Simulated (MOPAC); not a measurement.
Input for MOPAC: AM1 on C2H6O (SMILES COC).

```
AM1 1SCF PRECISE CHARGE=0 THREADS=1
C2H6O

C      1.17720417 1    -0.33825640 1     3.69929435 1
O      0.10220977 1     0.55677479 1     3.51893738 1
C     -1.15207062 1    -0.05919084 1     3.70641211 1
H      1.12475411 1    -1.17455347 1     2.99069878 1
H      1.19181713 1    -0.74524585 1     4.71903498 1
H      2.09694394 1     0.21806716 1     3.52499316 1
H     -1.30481879 1    -0.88190840 1     2.99587231 1
H     -1.91597154 1     0.69883678 1     3.54082445 1
H     -1.25475127 1    -0.45620957 1     4.72494242 1
```

The log:

```
*******************************************************************************
 **                                                                           **
 **                              MOPAC v23.2.5                                **
 **                                                                           **
 *******************************************************************************
 ** MOPAC's Digital Object Identifier: https://doi.org/10.5281/zenodo.6511958 **
 **                                                                           **
 ** Please cite the open-source release paper for use of this MOPAC version:  **
 ** J. E. Moussa and J. J. P. Stewart (2026)                                  **
 ** MOPAC: An open-source semiempirical molecular orbital program             **
 ** J. Open Source Softw., 11(119), 8025, https://doi.org/10.21105/joss.08025 **
 *******************************************************************************

                              AM1 CALCULATION RESULTS

 *******************************************************************************
 *  AM1        - The AM1 Hamiltonian to be used
 *
 *
 *
 *                 CHARGE ON SYSTEM = 0
 *
 *
 *
 *  PRECISE    - TIGHTER CRITERIA TO BE USED
 *  1SCF       - DO 1 SCF AND THEN STOP
 *  THREADS=1  - MULTI-THREADING NOT USED
 *  T=         - A TIME OF 172800.0 SECONDS REQUESTED
 *  DUMP=N     - RESTART FILE WRITTEN EVERY 7200.0 SECONDS REQUESTED
 *******************************************************************************
AM1 1SCF PRECISE CHARGE=0 THREADS=1
 C2H6O

   ATOM   CHEMICAL          X               Y               Z
  NUMBER   SYMBOL      (ANGSTROMS)     (ANGSTROMS)     (ANGSTROMS)

     1       C          1.17720417  *  -0.33825640  *   3.69929435  *
     2       O          0.10220977  *   0.55677479  *   3.51893738  *
     3       C         -1.15207062  *  -0.05919084  *   3.70641211  *
     4       H          1.12475411  *  -1.17455347  *   2.99069878  *
     5       H          1.19181713  *  -0.74524585  *   4.71903498  *
     6       H          2.09694394  *   0.21806716  *   3.52499316  *
     7       H         -1.30481879  *  -0.88190840  *   2.99587231  *
     8       H         -1.91597154  *   0.69883678  *   3.54082445  *
     9       H         -1.25475127  *  -0.45620957  *   4.72494242  *



          CARTESIAN COORDINATES

    NO.       ATOM           X           Y           Z

     1         C          1.1772     -0.3383      3.6993
     2         O          0.1022      0.5568      3.5189
     3         C         -1.1521     -0.0592      3.7064
     4         H          1.1248     -1.1746      2.9907
     5         H          1.1918     -0.7452      4.7190
     6         H          2.0969      0.2181      3.5250
     7         H         -1.3048     -0.8819      2.9959
     8         H         -1.9160      0.6988      3.5408
     9         H         -1.2548     -0.4562      4.7249

  H: (AM1): M.J.S. DEWAR ET AL, J. AM. CHEM. SOC. 107 3902-3909 (1985)
  C: (AM1): M.J.S. DEWAR ET AL, J. AM. CHEM. SOC. 107 3902-3909 (1985)
  O: (AM1): M.J.S. DEWAR ET AL, J. AM. CHEM. SOC. 107 3902-3909 (1985)

           Empirical Formula: C2 H6 O  =     9 atoms



      MOLECULAR POINT GROUP   :   C2v


      RHF CALCULATION, NO. OF DOUBLY OCCUPIED LEVELS = 10


 -------------------------------------------------------------------------------
 AM1 1SCF PRECISE CHARGE=0 THREADS=1
 C2H6O



     1SCF WAS SPECIFIED, SO BFGS WAS NOT USED
     SCF FIELD WAS ACHIEVED


                              AM1 CALCULATION
                                                       MOPAC v23.2.5 Linux




          FINAL HEAT OF FORMATION =        -51.15904 KCAL/MOL =    -214.04944 KJ/MOL


          COSMO AREA              =         88.25 SQUARE ANGSTROMS
          COSMO VOLUME            =         70.45 CUBIC ANGSTROMS

          IONIZATION POTENTIAL    =         10.645030 EV
          HOMO LUMO ENERGIES (EV) =        -10.645  3.199
          NO. OF FILLED LEVELS    =         10
          MOLECULAR WEIGHT        =         46.0688         POINT GROUP:  C2v

          MOLECULAR DIMENSIONS (Angstroms)

            Atom       Atom       Distance
            H     8    H     6     4.04164
            H     7    H     5     1.78600
            O     2    H     9     1.42344


          SCF CALCULATIONS        =          1





   ATOM   CHEMICAL          X               Y               Z
  NUMBER   SYMBOL      (ANGSTROMS)     (ANGSTROMS)     (ANGSTROMS)

     1       C          1.17720417  *  -0.33825640  *   3.69929435  *
     2       O          0.10220977  *   0.55677479  *   3.51893738  *
     3       C         -1.15207062  *  -0.05919084  *   3.70641211  *
     4       H          1.12475411  *  -1.17455347  *   2.99069878  *
     5       H          1.19181713  *  -0.74524585  *   4.71903498  *
     6       H          2.09694394  *   0.21806716  *   3.52499316  *
     7       H         -1.30481879  *  -0.88190840  *   2.99587231  *
     8       H         -1.91597154  *   0.69883678  *   3.54082445  *
     9       H         -1.25475127  *  -0.45620957  *   4.72494242  *

                             CARTESIAN COORDINATES

   1    C        1.177204170    -0.338256400     3.699294350
   2    O        0.102209770     0.556774790     3.518937380
   3    C       -1.152070620    -0.059190840     3.706412110
   4    H        1.124754110    -1.174553470     2.990698780
   5    H        1.191817130    -0.745245850     4.719034980
   6    H        2.096943940     0.218067160     3.524993160
   7    H       -1.304818790    -0.881908400     2.995872310
   8    H       -1.915971540     0.698836780     3.540824450
   9    H       -1.254751270    -0.456209570     4.724942420


           Empirical Formula: C2 H6 O  =     9 atoms



      MOLECULAR POINT GROUP   :   C2v


                  EIGENVALUES
 -38.96593 -29.01485 -26.17293 -17.24319 -16.66951 -16.48988 -13.36348 -12.86143
 -12.34830 -10.64503   3.19873   4.13858   4.24056   4.40582   4.44646   4.71293
   4.77532   6.26402


              NET ATOMIC CHARGES AND DIPOLE CONTRIBUTIONS

  ATOM NO.   TYPE          CHARGE      No. of ELECS.   s-Pop       p-Pop
    1          C          -0.069459        4.0695     1.22581     2.84365
    2          O          -0.267087        6.2671     1.87500     4.39208
    3          C          -0.069402        4.0694     1.22569     2.84371
    4          H           0.053920        0.9461     0.94608
    5          H           0.053920        0.9461     0.94608
    6          H           0.095321        0.9047     0.90468
    7          H           0.053676        0.9463     0.94632
    8          H           0.095352        0.9046     0.90465
    9          H           0.053760        0.9462     0.94624
 DIPOLE           X         Y         Z       TOTAL
 POINT-CHG.    -0.118    -1.004     0.241     1.039
 HYBRID        -0.047    -0.390     0.095     0.404
 SUM           -0.164    -1.394     0.335     1.443


          ATOMIC ORBITAL ELECTRON POPULATIONS

     Atom    s        px        py        pz
    1  C   1.22581   0.90654   0.94266   0.99446
    2  O   1.87500   1.13602   1.34505   1.91101
    3  C   1.22569   0.86481   0.98475   0.99415
    4  H   0.94608
    5  H   0.94608
    6  H   0.90468
    7  H   0.94632
    8  H   0.90465
    9  H   0.94624

 **********************
 *                    *
 * JOB ENDED NORMALLY *
 *                    *
 **********************




 == MOPAC DONE ==
```

The run finished.

Cost: very roughly 0.03 core-seconds.
